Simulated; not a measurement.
**Enthalpy of formation of some silicides and borides**

Method: r²SCAN (unnamed code, PAW). References are measured values at room or unstated temperature, uncorrected unless marked, so that the deviations hold thermal and zero-point effects besides the level's error. The table is a random draw of 6 from 9 solids with such references.

Values in eV/atom.

```
solid                 reference  r²SCAN  deviation (eV/atom)
--------------------  ---------  ------  -------------------
B20 (FeSi-type) MnSi     -0.408  -0.399               +0.009
B20 (FeSi-type) CoSi     -0.511  -0.493               +0.018
C11b MoSi₂               -0.496  -0.472               +0.024
C11b WSi₂                -0.283  -0.311               -0.028
B20 (FeSi-type) RuSi     -0.602  -0.661               -0.059
fluorite CoSi₂           -0.362  -0.411               -0.049
```

Over these 6 solids the mean deviation is -0.014 eV/atom, the mean absolute deviation 0.031 eV/atom (median 0.026 eV/atom), and the worst case B20 (FeSi-type) RuSi at -0.059 eV/atom; the value is above the reference in 3 of 6 cases. Over all 9, from unrounded values, the mean deviation is 0.000 eV/atom and the mean absolute deviation 0.040 eV/atom (median 0.028 eV/atom). Caveats on values not shown: the relaxation could not lower the start's symmetry, so the cell can be a saddle point above a distorted one (1).

Spin–orbit coupling is left out, also for the solids with elements from indium on (C11b WSi2); its size isn't shown.

Formation is from the elements' reference phases, gases as molecules.

Differences are worked out from the printed values.

The solid named is at each level's own relaxed cell; a reference phase can be a single point on another level's cell. Caveats: the magnetic order was assumed, not searched for or taken from measurement (B20 (FeSi-type) MnSi). The unnamed code's density-functional and Hartree–Fock values are scalar-relativistic unless marked +SOC, with PAW data made under PBE.

Run without spin polarisation: B20 (FeSi-type) CoSi, C11b MoSi2, C11b WSi2, B20 (FeSi-type) RuSi. Meta-GGAs and exact exchange favour moments, which can bear on fluorite CoSi2.

Density-functional runs with spin start from parallel moments for B20 (FeSi-type) MnSi.

Not in this set, of the silicides and borides with a reference value in our tables and a result at some level: 34 for no value at r²SCAN (not run, a failed fit, an unstable or unbound cell, or a value held back for tests); 12 for a reference of another kind, counted apart; 4 for a doubt noted on the run at r²SCAN; 1 for a run that failed a test (r²SCAN). These can be a level's best or worst cases. At least 8 more with a reference value are held back for tests. Solids without a released value at any level aren't counted. Sums of energies from LAMMPS, tight-binding programs and other DFT programs aren't taken. Layered and molecular crystals are counted apart.

References as tabulated in Wang et al. (2021), doi:10.1038/s41598-021-94550-5.
